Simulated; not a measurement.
# MgSiH₂ (triplet): wave-function methods side by side at scale of all distances = 1.127, 6-31G, part 2 of 2

Gaussian basis; 6-31G, core rule «outside noble gas», up to 10 orbitals frozen. The steps go on from the part before.

**8. CCSDT(Q) on UHF**

The input, in.yaml:

```yaml
crystal:
  periodic: [false, false, false]
  atoms:
    - {symbol: Si, position_ang: [0.000000, -0.093791, 1.324402]}
    - {symbol: Mg, position_ang: [0.000000, 0.061565, -1.492290]}
    - {symbol: H, position_ang: [0.000000, 1.133779, 2.486526]}
    - {symbol: H, position_ang: [0.000000, -0.004903, -3.405605]}
basis:
  gaussian: {orbitals: 6-31G}
magnetization: {spin_polarized: true, initial_magnetization: 2}
correlation: {method: ccsdt_q, electrons: outside_noble_gas}
```

On the command line:

```bash
$ dft run in.yaml --threads 1 --pin off --events-out ev --progress --plain --max-ram 2393MiB
```

Log (excerpt; [...] marks lines left out):

```text
Functional definition: HF
  name "HF"
  cite "Fock, Z. Phys. 61, 126 (1930) doi:10.1007/BF01340294"
  parent pbe
[...]
604 factors; integrals over basis functions are off by at most 2.0e-7 eV
[...]
mean field -13321.70171516 eV, -489.5635082585 hartree, gradient 1.9e-6 eV, S^2 2.018150; 1 other end points of the search recorded, 0 dependent functions left out
determinant -13321.70171516 eV, -489.5635082585 hartree, with singles and doubles -13323.78913411 eV, -489.6402194900 hartree
determinant -13319.08361074 eV, -489.4672946955 hartree, with singles and doubles -13321.31979517 eV, -489.5494729575 hartree
10 core orbitals not correlated: weight in the atoms' cores, before any rotation towards them, 1.000 or more for the frozen orbitals, at most 0.000 for the correlated occupied ones
reference -13321.70171516 eV, -489.5635082585 hartree; 5, 3 occupied and 15, 17 virtual orbitals, 604 factors
second order -1.41657929 eV of doubles, -0.00000000 eV of singles
cycle   1  -1.81252997 eV  change   -4.0e-1 eV  update   7.3e-2
[...]
cycle  19  -2.14653319 eV  change   -4.8e-7 eV  update   3.1e-7
perturbative correction -0.00248589 eV, -0.0000913549 hartree
Total energy: -13323.85073425 eV, -489.6424832532 hartree
```

Wall time 2.2 s (1 thread of Arm Neoverse V2, shared host).

From the report: ⟨S²⟩ of the determinant 2.018 (pure triplet: 2.00); correlation -2.1490 eV; T1 0.023; largest double amplitude 0.05.

**9. CASSCF and MRCISD+Q, 4 electrons in 4 orbitals**

Changes to in.yaml since step 8:

```diff
@@ -9,3 +9,3 @@
   gaussian: {orbitals: 6-31G}
-magnetization: {spin_polarized: true, initial_magnetization: 2}
-correlation: {method: ccsdt_q, electrons: outside_noble_gas}
+magnetization: {spin_polarized: false, initial_magnetization: 2}
+correlation: {method: fic_mrcisd_q, electrons: outside_noble_gas, active_space: {window: {electrons: 4, orbitals: 4}}}
```

Launched as before.

Log (excerpt; [...] marks lines left out):

```text
Functional definition: HF
  name "HF"
  cite "Fock, Z. Phys. 61, 126 (1930) doi:10.1007/BF01340294"
  parent pbe
[...]
336 factors; integrals over basis functions are off by at most 2.2e-4 eV
[...]
mean field -13321.63177721 eV, -489.5609380861 hartree, gradient 9.8e-6 eV, S^2 2.000000; 0 other end points of the search recorded, 0 dependent functions left out
reference -13321.63177721 eV, -489.5609380861 hartree; 15, 13 occupied and 15, 17 virtual orbitals, 336 factors
state -13322.19422900 eV, -489.5816078080 hartree
contracted CI cycle   1: correlation 0.00000000 eV, 0.0000000000 hartree, residual 6.81e0 eV
contracted CI cycle   2: correlation -1.43517940 eV, -0.0527418703 hartree, residual 1.61e0 eV
contracted CI cycle   3: correlation -1.53559619 eV, -0.0564321190 hartree, residual 5.94e-1 eV
contracted CI cycle   4: correlation -1.54808776 eV, -0.0568911758 hartree, residual 2.53e-1 eV
contracted CI cycle   5: correlation -1.55020699 eV, -0.0569690563 hartree, residual 1.21e-1 eV
contracted CI cycle   6: correlation -1.55064029 eV, -0.0569849797 hartree, residual 5.12e-2 eV
contracted CI cycle   7: correlation -1.55072802 eV, -0.0569882037 hartree, residual 2.06e-2 eV
contracted CI cycle   8: correlation -1.55074169 eV, -0.0569887059 hartree, residual 9.43e-3 eV
contracted CI cycle   9: correlation -1.55074409 eV, -0.0569887943 hartree, residual 4.09e-3 eV
contracted CI cycle  10: correlation -1.55074453 eV, -0.0569888105 hartree, residual 1.46e-3 eV
contracted CI cycle  11: correlation -1.55074460 eV, -0.0569888131 hartree, residual 5.76e-4 eV
state -13322.19422900 eV, -489.5816078080 hartree; corrected -13323.85474895 eV, -489.6426307909 hartree
Total energy: -13323.85474895 eV, -489.6426307909 hartree
```

It took 0.51 s on 1 thread of Arm Neoverse V2, shared host.

From the report: 18 determinants; active occupations 1.95, 1.00, 1.00, 0.05.

**10. CASSCF and NEVPT2, 4 electrons in 4 orbitals**

Changes to in.yaml since step 9:

```diff
@@ -10,2 +10,2 @@
 magnetization: {spin_polarized: false, initial_magnetization: 2}
-correlation: {method: fic_mrcisd_q, electrons: outside_noble_gas, active_space: {window: {electrons: 4, orbitals: 4}}}
+correlation: {method: sc_nevpt2, electrons: outside_noble_gas, active_space: {window: {electrons: 4, orbitals: 4}}}
```

Same command.

Log:

```text
Functional definition: HF
  name "HF"
  cite "Fock, Z. Phys. 61, 126 (1930) doi:10.1007/BF01340294"
  parent pbe
  exchange = exact_x
  correlation = 0
336 factors; integrals over basis functions are off by at most 2.2e-4 eV
mean field evaluation 1: about -13320.6865 eV, gradient 6.9e0 eV
mean field evaluation 2: about -13320.7066 eV, gradient 6.9e0 eV
mean field evaluation 4: about -13321.6061 eV, gradient 8.7e-1 eV
mean field evaluation 8: about -13321.6318 eV, gradient 3.2e-3 eV
mean field -13321.63177721 eV, -489.5609380861 hartree, gradient 9.8e-6 eV, S^2 2.000000; 0 other end points of the search recorded, 0 dependent functions left out
reference -13321.63177721 eV, -489.5609380861 hartree; 15, 13 occupied and 15, 17 virtual orbitals, 336 factors
state -13322.19422900 eV, -489.5816078080 hartree
state -13322.19422900 eV, -489.5816078080 hartree; corrected -13323.26447347 eV, -489.6209385670 hartree
Total energy: -13323.26447347 eV, -489.6209385670 hartree
```

Run time: 0.3 s. Hardware: 1 thread of Arm Neoverse V2, shared host.

From the report: 18 determinants; active occupations 1.95, 1.00, 1.00, 0.05.

**11. Full CI**

Changes to in.yaml since step 10:

```diff
@@ -10,2 +10,2 @@
 magnetization: {spin_polarized: false, initial_magnetization: 2}
-correlation: {method: sc_nevpt2, electrons: outside_noble_gas, active_space: {window: {electrons: 4, orbitals: 4}}}
+correlation: {method: fci, electrons: outside_noble_gas}
```

Same command.

Log:

```text
Functional definition: HF
  name "HF"
  cite "Fock, Z. Phys. 61, 126 (1930) doi:10.1007/BF01340294"
  parent pbe
  exchange = exact_x
  correlation = 0
604 factors; integrals over basis functions are off by at most 2.0e-7 eV
mean field evaluation 1: about -13320.6865 eV, gradient 6.9e0 eV
mean field evaluation 2: about -13320.7067 eV, gradient 6.9e0 eV
mean field evaluation 4: about -13321.6063 eV, gradient 8.7e-1 eV
mean field evaluation 8: about -13321.6319 eV, gradient 3.2e-3 eV
mean field -13321.63186168 eV, -489.5609411903 hartree, gradient 8.4e-7 eV, S^2 2.000000; 0 other end points of the search recorded, 0 dependent functions left out
mean field evaluation 16: about -13320.7281 eV, gradient 5.9e0 eV
10 core orbitals not correlated: weight in the atoms' cores, before any rotation towards them, 1.000 or more for the frozen orbitals, at most 0.000 for the correlated occupied ones
reference -13321.63186168 eV, -489.5609411903 hartree; 5, 3 occupied and 15, 17 virtual orbitals, 604 factors
state -13323.85145604 eV, -489.6425097786 hartree
Total energy: -13323.85145604 eV, -489.6425097786 hartree
```

It took 51 s on 1 thread of Arm Neoverse V2, shared host; peak memory 1.1 GiB.

From the report: 11,708,928 determinants, symmetry A''.

**12. How many determinants matter**

Natural occupations of the FCI state about the gap (report; correlated orbitals 1 to 10): 1.960, 1.944, 1.931, 0.993, 0.991, 0.065, 0.048, 0.020, 0.014, 0.012. The count of effectively unpaired electrons, Σ n²(2 − n)², is 2.06; a single determinant of this spin has 2.

**13. All levels against the top one**

The yardstick is full CI for this spin, exact in this basis with these frozen cores. Rows without a time are mean-field rows or come out of runs for another level: lower rungs of the coupled-cluster runs, CASSCF and MRCISD of the multireference runs, or the Hartree-Fock search. The times of RCCSD(T), UCCSD(T) include forces.

Differences are taken before rounding.

```
       method  energy from the lowest ROHF (kJ/mol)  from FCI (kJ/mol)    time
          ROHF                                  0.0             +214.2        
          UHF                                 -6.7             +207.4        
         RMP2                               -142.3              +71.9        
         UMP2                               -143.4              +70.7        
         CISD                               -198.3              +15.8  0.45 s
        RCCSD                               -208.1               +6.0        
        UCCSD                               -208.2               +6.0        
     RCCSD(T)                               -211.9               +2.3  0.81 s
     UCCSD(T)                               -211.9               +2.3  0.84 s
      BCCD(T)                               -211.9               +2.3   0.6 s
       RCCSDT                               -213.9               +0.3        
       UCCSDT                               -213.9               +0.3        
    RCCSDT(Q)                               -214.1               +0.1   2.3 s
    UCCSDT(Q)                               -214.1               +0.1   2.2 s
  CASSCF pair                                -54.3             +159.9        
  NEVPT2 pair                               -157.5              +56.6   0.3 s
  MRCISD pair                               -203.9              +10.3        
MRCISD+Q pair                               -214.5               -0.3  0.51 s
          FCI                               -214.2                  0    51 s
```

Among the levels timed on like hardware and quicker than the yardstick, those that no quicker one beats, quickest first: NEVPT2 pair (0.3 s, +56.6 kJ/mol); CISD (0.45 s, +15.8 kJ/mol); MRCISD+Q pair (0.51 s, -0.3 kJ/mol); UCCSDT(Q) (2.2 s, +0.1 kJ/mol). Runs this short are mostly start-up, so their order is noise.

**14. What came out**

This closing draws on all 2 parts.

| quantity | value |
| --- | --- |
| FCI from the ROHF energy | -2.2197 eV |
| RMP2 from FCI | +71.9 kJ/mol |
| UMP2 from FCI | +70.7 kJ/mol |
| RCCSD from FCI | +6.0 kJ/mol |
| RCCSD(T) from FCI | +2.3 kJ/mol |
| UCCSD(T) from FCI | +2.3 kJ/mol |
| RCCSDT(Q) from FCI | +0.1 kJ/mol |
| UCCSDT(Q) from FCI | +0.1 kJ/mol |
| NEVPT2 pair from FCI | +56.6 kJ/mol |
| MRCISD+Q pair from FCI | -0.3 kJ/mol |
| levels within 1 kcal/mol (43 meV) | RCCSD(T), UCCSD(T), BCCD(T), RCCSDT, UCCSDT, RCCSDT(Q), UCCSDT(Q), MRCISD+Q pair |
| T1 diagnostic | 0.027 |
| effectively unpaired electrons | 2.06 |

RCCSD(T) misses by +2.3 kJ/mol, 1.1 % of the correlation energy. MRCISD+Q pair falls below full CI: the +Q correction isn't variational, and the cores differ from full CI's. One determinant dominates. Of the multireference levels listed MRCISD+Q pair comes nearest in total energy (-0.3 kJ/mol), which doesn't show that its space is the better one. These misses are within one basis, not against nature; the frozen cores of restricted and unrestricted runs differ, which can shift their rows.

Levels on UHF freeze UHF's core orbitals, full CI those of ROHF, so the U rows can settle a little off it for that reason alone.

With open shells the CI space here admits some higher excitations, so it is larger than plain CISD.
